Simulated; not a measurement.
# Mg2+ (doublet): correlated methods under varied settings at distance Mg1–Mg2 = 8.329 Å

What do other methods and options give for Mg2+ (doublet) at this geometry, and how long do they take?

Program: an electronic-structure code, Gaussian basis. Level of theory: the settings change from run to run. These are calculated values, not measurements.

37 further runs of the same task are left out: 32 that didn't finish, 5 set aside as unsound or not needed.

## Step 1: The system

The geometry derives from a PBE0/def2-TZVP stationary point (not a proven minimum). One bond is set to the value named and the two fragments are kept rigid.

2 atoms, charge 1, spin multiplicity 2.

Atoms are counted from 1 here; the program's logs count them from 0.

No contacts short enough for the rule that draws bonds.

## Step 2: CASSCF(7,4)/STO-3G

Input file in.yaml:

```yaml
crystal:
  periodic: [false, false, false]
  atoms:
    - {symbol: Mg, position_ang: [0.000000, 0.000000, 0.000000]}
    - {symbol: Mg, position_ang: [0.000000, 0.000000, 8.329000]}
basis:
  gaussian: {orbitals: STO-3G}
total_charge: 1
magnetization: {spin_polarized: false, initial_magnetization: 1}
correlation: {active_space: {window: {electrons: 7, orbitals: 4}}}
```

Started as:

```sh
> dft run in.yaml --threads 1 --pin off --events-out ev --progress --plain --max-ram 2393MiB
```

The program printed:

```text
Functional definition: HF
  name "HF"
  cite "Fock, Z. Phys. 61, 126 (1930) doi:10.1007/BF01340294"
  parent pbe
  exchange = exact_x
  correlation = 0
164 factors; integrals over basis functions are off by at most 5.9e-5 eV
mean field evaluation 1: about -10720.5306 eV, gradient 6.4e-1 eV
mean field evaluation 2: about -10720.5314 eV, gradient 6.1e-1 eV
mean field evaluation 4: about -10720.5325 eV, gradient 1.9e-5 eV
mean field evaluation 8: about -10720.5325 eV, gradient 5.1e-7 eV
mean field evaluation 16: about -10720.5735 eV, gradient 2.1e0 eV
mean field evaluation 32: about -10720.5325 eV, gradient 5.6e-7 eV
mean field evaluation 64: about -10720.5785 eV, gradient 4.1e-1 eV
mean field -10720.58094611 eV, -393.9740830988 hartree, gradient 2.5e-6 eV, S^2 0.750000; 8 other end points of the search recorded, 0 dependent functions left out
reference -10720.58094611 eV, -393.9740830988 hartree; 12, 11 occupied and 6, 7 virtual orbitals, 164 factors
state -10720.58094611 eV, -393.9740830988 hartree
Total energy: -10720.58094611 eV, -393.9740830988 hartree
```

It took 0.15 s on 1 thread of Arm Neoverse V2, shared host.

From the report: 4 determinants; active occupations 2.00, 2.00, 2.00, 1.00. With so small a space the active step adds no correlation: the energy is the mean field's.

## Step 3: CCSDT on UHF/STO-3G

Input file in.yaml:

```yaml
crystal:
  periodic: [false, false, false]
  atoms:
    - {symbol: Mg, position_ang: [0.000000, 0.000000, 0.000000]}
    - {symbol: Mg, position_ang: [0.000000, 0.000000, 8.329000]}
basis:
  gaussian: {orbitals: STO-3G}
total_charge: 1
magnetization: {spin_polarized: true, initial_magnetization: 1}
hamiltonian: {pseudopotentials: {relativity: none}}
correlation: {method: ccsdt, electrons: outside_noble_gas}
```

Same command.

The program printed (excerpt; [...] marks lines left out):

```text
Functional definition: HF
  name "HF"
  cite "Fock, Z. Phys. 61, 126 (1930) doi:10.1007/BF01340294"
  parent pbe
[...]
252 factors; integrals over basis functions are off by at most 9.4e-8 eV
[...]
mean field -10720.58458337 eV, -393.9742167657 hartree, gradient 2.4e-6 eV, S^2 0.750143; 8 other end points of the search recorded, 0 dependent functions left out
determinant -10720.58458337 eV, -393.9742167657 hartree, with singles and doubles -10721.56965726 eV, -394.0104175633 hartree
determinant -10720.53491911 eV, -393.9723916378 hartree, with singles and doubles -10721.45407728 eV, -394.0061700773 hartree
determinant -10720.58458337 eV, -393.9742167657 hartree, with singles and doubles -10721.56905595 eV, -394.0103954655 hartree
determinant -10720.58458337 eV, -393.9742167657 hartree, with singles and doubles -10721.56970633 eV, -394.0104193665 hartree
determinant -10720.53491911 eV, -393.9723916378 hartree, with singles and doubles -10721.52321431 eV, -394.0087108166 hartree
10 core orbitals not correlated: weight in the atoms' cores, before any rotation towards them, 1.000 or more for the frozen orbitals, at most 0.000 for the correlated occupied ones
reference -10720.58458337 eV, -393.9742167657 hartree; 2, 1 occupied and 6, 7 virtual orbitals, 252 factors
second order -0.55705308 eV of doubles, -0.00000000 eV of singles
cycle   1  -0.80608913 eV  change   -2.5e-1 eV  update   5.7e-2
[...]
cycle  15  -0.98512308 eV  change    6.8e-8 eV  update   3.6e-8
Total energy: -10721.56970645 eV, -394.0104193711 hartree
```

It took 0.6 s on 1 thread of Arm Neoverse V2, shared host.

From the report: ⟨S²⟩ of the determinant 0.750 (pure doublet: 0.75); correlation -0.9851 eV; T1 0.001; largest double amplitude 0.13.

## Step 4: CCSD/6-31G*

Input file in.yaml:

```yaml
crystal:
  periodic: [false, false, false]
  atoms:
    - {symbol: Mg, position_ang: [0.000000, 0.000000, 0.000000]}
    - {symbol: Mg, position_ang: [0.000000, 0.000000, 8.329000]}
basis:
  gaussian: {orbitals: "6-31G*"}
total_charge: 1
magnetization: {spin_polarized: false, initial_magnetization: 1}
hamiltonian: {xc: {name: r2SCAN}, pseudopotentials: {relativity: scalar}}
correlation: {method: ccsd, electrons: valence}
```

Launched as before.

The program printed (excerpt; [...] marks lines left out):

```text
Functional definition: r2SCAN
  name "r2SCAN"
  cite "Furness, Kaplan, Ning, Perdew & Sun, J. Phys. Chem. Lett. 11, 8208 (2020) doi:10.1021/acs.jpclett.0c02405"
  cite "Furness, Kaplan, Ning, Perdew & Sun, J. Phys. Chem. Lett. 11, 9248 (2020) doi:10.1021/acs.jpclett.0c03077"
  parent r2scan
[...]
274 factors; integrals over basis functions are off by at most 4.0e-4 eV
[...]
mean field -10894.37941261 eV, -400.3610589379 hartree, gradient 1.2e-6 eV, S^2 0.750000; 3 other end points of the search recorded, 0 dependent functions left out
[...]
2 core orbitals not correlated: weight in the atoms' cores, before any rotation towards them, 1.000 or more for the frozen orbitals, at most 0.000 for the correlated occupied ones
reference -10870.96281709 eV, -399.5005149247 hartree; 10, 9 occupied and 26, 27 virtual orbitals, 274 factors
second order -1.13874369 eV of doubles, -0.12242048 eV of singles
cycle   1  -1.13564018 eV  change   -2.6e-1 eV  update   6.6e-2
[...]
cycle  14  -1.50035603 eV  change    6.7e-7 eV  update   2.5e-6
WARN: these amplitudes may be one of several solutions (largest doubles amplitude 0.07, level shift 7.49 eV)
Total energy: -10872.46317312 eV, -399.5556519918 hartree
Relativity: scalar
```

It took 4.7 s on 1 thread of Arm Neoverse V2, shared host.

From the report: correlation -1.5004 eV; T1 0.014; largest double amplitude 0.07. The orbitals are Kohn-Sham ones, so correlation energy and T1 don't compare with those on Hartree-Fock orbitals. The report flags that the cluster equations may have other roots.

## Step 5: NEVPT2(3,10)/def2-mTZVP

Input file in.yaml:

```yaml
crystal:
  periodic: [false, false, false]
  atoms:
    - {symbol: Mg, position_ang: [0.000000, 0.000000, 0.000000]}
    - {symbol: Mg, position_ang: [0.000000, 0.000000, 8.329000]}
basis:
  gaussian: {orbitals: def2-mTZVP}
total_charge: 1
magnetization: {spin_polarized: false, initial_magnetization: 1}
correlation: {method: sc_nevpt2, electrons: outside_noble_gas, active_space: {window: {electrons: 3, orbitals: 10}, states: [{multiplicity: 2, weights: [0.5, 0.5]}, {multiplicity: 4, weights: [1]}], root: 0}}
accuracy: high
```

Same command.

The program printed (excerpt; [...] marks lines left out):

```text
Functional definition: HF
  name "HF"
  cite "Fock, Z. Phys. 61, 126 (1930) doi:10.1007/BF01340294"
  parent pbe
[...]
493 factors; integrals over basis functions are off by at most 3.6e-9 eV
[...]
mean field -10856.53650645 eV, -398.9703577875 hartree, gradient 2.4e-8 eV, S^2 0.750000; 8 other end points of the search recorded, 0 dependent functions left out
[...]
reference -10856.37568687 eV, -398.9644477768 hartree; 12, 11 occupied and 16, 17 virtual orbitals, 493 factors
state -10857.18286670 eV, -398.9941110883 hartree
state -10857.17093191 eV, -398.9936724929 hartree
state -10857.18286670 eV, -398.9941110883 hartree; corrected -10857.18523000 eV, -398.9941979381 hartree
state -10857.17093191 eV, -398.9936724929 hartree; corrected -10857.17322247 eV, -398.9937566695 hartree
state -10851.68562846 eV, -398.7920913092 hartree
state -10851.68562846 eV, -398.7920913092 hartree; corrected -10851.68999422 eV, -398.7922517481 hartree
Total energy: -10857.18523000 eV, -398.9941979381 hartree
```

It took 2.3 s on 1 thread of Arm Neoverse V2, shared host.

From the report: 150 determinants; active occupations (of the averaged states) 1.23, 1.22, 0.51, 0.01, 0.01, 0.01, 0.01, 0.01, 0.01, 0.00.

## Step 6: NEVPT2(3,6)/def2-SVP

Input file in.yaml:

```yaml
crystal:
  periodic: [false, false, false]
  atoms:
    - {symbol: Mg, position_ang: [0.000000, 0.000000, 0.000000]}
    - {symbol: Mg, position_ang: [0.000000, 0.000000, 8.329000]}
basis:
  gaussian: {orbitals: def2-SVP}
total_charge: 1
magnetization: {spin_polarized: false, initial_magnetization: 1}
correlation: {method: sc_nevpt2, electrons: outside_noble_gas, active_space: {window: {electrons: 3, orbitals: 6}, states: [{multiplicity: 2, weights: [1, 1]}, {multiplicity: 4, weights: [1]}], root: 1}}
output: {forces: true}
```

The command is unchanged.

The program printed (excerpt; [...] marks lines left out):

```text
Functional definition: HF
  name "HF"
  cite "Fock, Z. Phys. 61, 126 (1930) doi:10.1007/BF01340294"
  parent pbe
[...]
456 factors; integrals over basis functions are off by at most 1.2e-7 eV
[...]
mean field -10852.66702872 eV, -398.8281571035 hartree, gradient 5.6e-6 eV, S^2 0.750000; 8 other end points of the search recorded, 0 dependent functions left out
reference -10852.51353979 eV, -398.8225164894 hartree; 12, 11 occupied and 24, 25 virtual orbitals, 456 factors
state -10853.11440027 eV, -398.8445977047 hartree
state -10853.10015756 eV, -398.8440742950 hartree
state -10853.11440027 eV, -398.8445977047 hartree; corrected -10853.35917977 eV, -398.8535931854 hartree
state -10853.10015756 eV, -398.8440742950 hartree; corrected -10853.34429789 eV, -398.8530462864 hartree
state -10850.90311921 eV, -398.7633346247 hartree
[...]
state -10853.30353600 eV, -398.8515483146 hartree; corrected -10853.44836266 eV, -398.8568705962 hartree
state -10852.86706565 eV, -398.8355083251 hartree; corrected -10853.19774877 eV, -398.8476607058 hartree
state -10850.91182864 eV, -398.7636546902 hartree
state -10850.91182864 eV, -398.7636546902 hartree; corrected -10851.01983258 eV, -398.7676237620 hartree
state -10853.11440027 eV, -398.8445977047 hartree; corrected -10853.35917977 eV, -398.8535931854 hartree
state -10853.10015756 eV, -398.8440742950 hartree; corrected -10853.34429789 eV, -398.8530462864 hartree
state -10850.90311921 eV, -398.7633346247 hartree; corrected -10851.03135875 eV, -398.7680473409 hartree
[...]
WARN: the results are in doubt because close orbitals or states may skew the forces
Total energy: -10853.34429789 eV, -398.8530462864 hartree
Atom 0 at     0.000000     0.000000     0.000000 Å, force     0.000000    -0.000000     0.000191 eV/Å
Atom 1 at     0.000000     0.000000     8.329000 Å, force    -0.000000     0.000000    -0.000191 eV/Å
Dipole moment:    -0.000000    -0.000000    -0.000782 e Å
In doubt: close orbitals or states may skew the forces
```

Run time: 4.8 s. Hardware: 1 thread of Arm Neoverse V2, shared host.

From the report: 22 determinants; active occupations (of the averaged states) 1.29, 1.29, 0.36, 0.02, 0.02, 0.02. The program marks this result as in doubt; its last lines say why.

## Step 7: CCSDT/6-31G

Input file in.yaml:

```yaml
crystal:
  periodic: [false, false, false]
  atoms:
    - {symbol: Mg, position_ang: [0.000000, 0.000000, 0.000000]}
    - {symbol: Mg, position_ang: [0.000000, 0.000000, 8.329000]}
basis:
  gaussian: {orbitals: 6-31G}
total_charge: 1
magnetization: {spin_polarized: true, initial_magnetization: 1}
hamiltonian: {xc: {name: PBE}}
correlation: {method: ccsdt, electrons: all}
accuracy: high
scf: {lower_state_search: off}
```

Same command.

The program printed (excerpt; [...] marks lines left out):

```text
Functional definition: PBE
  name "PBE"
  cite "Perdew, Burke & Ernzerhof, Phys. Rev. Lett. 77, 3865 (1996) doi:10.1103/PhysRevLett.77.3865"
  parent pbe
[...]
500 factors; integrals over basis functions are off by at most 2.3e-9 eV
[...]
mean field -10874.09533589 eV, -399.6156328673 hartree, gradient 1.8e-8 eV, S^2 0.750094; 0 other end points of the search recorded, 0 dependent functions left out
reference -10855.59322850 eV, -398.9356929621 hartree; 12, 11 occupied and 14, 15 virtual orbitals, 500 factors
second order -0.83313117 eV of doubles, -0.18469127 eV of singles
cycle   1  -0.92323847 eV  change   -2.5e-1 eV  update   7.2e-2
[...]
cycle  29  -1.37113470 eV  change   5.0e-10 eV  update  7.4e-10
WARN: these amplitudes may be one of several solutions (largest doubles amplitude 0.08, level shift 7.54 eV)
Total energy: -10856.96436320 eV, -398.9860812329 hartree
Checks for a lower state left out: stability, starts, cluster_reference, orbital_swaps, neighbouring_geometries, increment
```

It took 13 s on 1 thread of Arm Neoverse V2, shared host.

From the report: ⟨S²⟩ of the determinant 0.750 (pure doublet: 0.75); correlation -1.3711 eV; T1 0.016; largest double amplitude 0.08. The orbitals are Kohn-Sham ones, so correlation energy and T1 don't compare with those on Hartree-Fock orbitals. The report flags that the cluster equations may have other roots.

## Step 8: HF/aug-cc-pVDZ

Input file in.yaml:

```yaml
crystal:
  periodic: [false, false, false]
  atoms:
    - {symbol: Mg, position_ang: [0.000000, 0.000000, 0.000000]}
    - {symbol: Mg, position_ang: [0.000000, 0.000000, 8.329000]}
basis:
  gaussian: {orbitals: aug-cc-pVDZ}
total_charge: 1
magnetization: {spin_polarized: true, initial_magnetization: 1}
hamiltonian: {xc: hf}
output: {orbitals: {seedname: orbitals}}
```

Same command.

The program printed:

```text
Functional definition: HF
  name "HF"
  cite "Fock, Z. Phys. 61, 126 (1930) doi:10.1007/BF01340294"
  parent pbe
  exchange = exact_x
  correlation = 0
526 factors; integrals over basis functions are off by at most 2.2e-4 eV
mean field evaluation 1: about -10856.5006 eV, gradient 9.4e-1 eV
mean field evaluation 2: about -10856.5007 eV, gradient 9.4e-1 eV
mean field evaluation 4: about -10856.5365 eV, gradient 1.2e-1 eV
mean field evaluation 8: about -10856.5388 eV, gradient 1.5e-5 eV
mean field evaluation 16: about -10856.6353 eV, gradient 3.0e-2 eV
mean field evaluation 32: about -10856.4870 eV, gradient 9.3e-1 eV
mean field evaluation 64: about -10856.4654 eV, gradient 1.1e0 eV
mean field evaluation 96: about -10855.9603 eV, gradient 4.3e0 eV
mean field evaluation 128: about -10856.5562 eV, gradient 1.5e0 eV
mean field -10856.63543054 eV, -398.9739931806 hartree, gradient 7.6e-6 eV, S^2 0.750070; 6 other end points of the search recorded, 0 dependent functions left out
reference -10856.63543054 eV, -398.9739931806 hartree; 12, 11 occupied and 42, 43 virtual orbitals, 526 factors
Total energy: -10856.63543054 eV, -398.9739931806 hartree
```

It took 1.2 s on 1 thread of Arm Neoverse V2, shared host.

From the report: ⟨S²⟩ of the determinant 0.750 (pure doublet: 0.75).

## Step 9: NEVPT2(1,2)/6-31G*

Input file in.yaml:

```yaml
crystal:
  periodic: [false, false, false]
  atoms:
    - {symbol: Mg, position_ang: [0.000000, 0.000000, 0.000000]}
    - {symbol: Mg, position_ang: [0.000000, 0.000000, 8.329000]}
basis:
  gaussian: {orbitals: "6-31G*"}
total_charge: 1
magnetization: {spin_polarized: false, initial_magnetization: 1}
correlation: {method: sc_nevpt2, electrons: valence, active_space: {window: {electrons: 1, orbitals: 2}}}
```

Launched as before.

The program printed (excerpt; [...] marks lines left out):

```text
Functional definition: HF
  name "HF"
  cite "Fock, Z. Phys. 61, 126 (1930) doi:10.1007/BF01340294"
  parent pbe
[...]
274 factors; integrals over basis functions are off by at most 4.0e-4 eV
[...]
mean field -10855.95740568 eV, -398.9490762264 hartree, gradient 5.5e-6 eV, S^2 0.750000; 8 other end points of the search recorded, 0 dependent functions left out
reference -10855.79181895 eV, -398.9429910264 hartree; 12, 11 occupied and 26, 27 virtual orbitals, 274 factors
state -10855.95740568 eV, -398.9490762264 hartree
state -10855.95740568 eV, -398.9490762264 hartree; corrected -10856.88594863 eV, -398.9831995507 hartree
WARN: 1 active orbitals are nearly empty or full. The corrections depend on them more than the energy does, and are more stable in an active space without them
Total energy: -10856.88594863 eV, -398.9831995507 hartree
```

Run time: 0.75 s. Hardware: 1 thread of Arm Neoverse V2, shared host.

From the report: 2 determinants; active occupations 1.00, 0.00. The report marks this result as in doubt.

## Step 10: All runs side by side

 † marks a result that the program doubts.

```csv
level,correlated,functions,energy (eV),time
"CASSCF(7,4)/STO-3G",,18,-10720.5809,0.15 s
CCSDT on UHF/STO-3G,outside noble gas,18,-10721.5697,0.6 s
"CCSD/6-31G* (on r2SCAN orbitals, relativity set) †",valence,38,-10872.4632,4.7 s
"NEVPT2(3,10)/def2-mTZVP (lowest root of an average)",outside noble gas,28,-10857.1852,2.3 s
"NEVPT2(3,6)/def2-SVP (excited root 1 of an average) †",outside noble gas,36,-10853.3443,4.8 s
CCSDT/6-31G (on PBE orbitals) †,all,26,-10856.9644,13 s
HF/aug-cc-pVDZ,,54,-10856.6354,1.2 s
"NEVPT2(1,2)/6-31G* †",valence,38,-10856.8859,0.75 s
```

## Step 11: Outcome

```
quantity                                  value
    runs                                      8
quickest             CASSCF(7,4)/STO-3G, 0.15 s
 slowest  CCSDT/6-31G (on PBE orbitals) †, 13 s
```

In words: Total energies in different bases, with other cores or another treatment of relativity can't be set against each other. CCSDT/6-31G (on PBE orbitals) † took 87 times as long as CASSCF(7,4)/STO-3G; the jobs differ in more than the method.
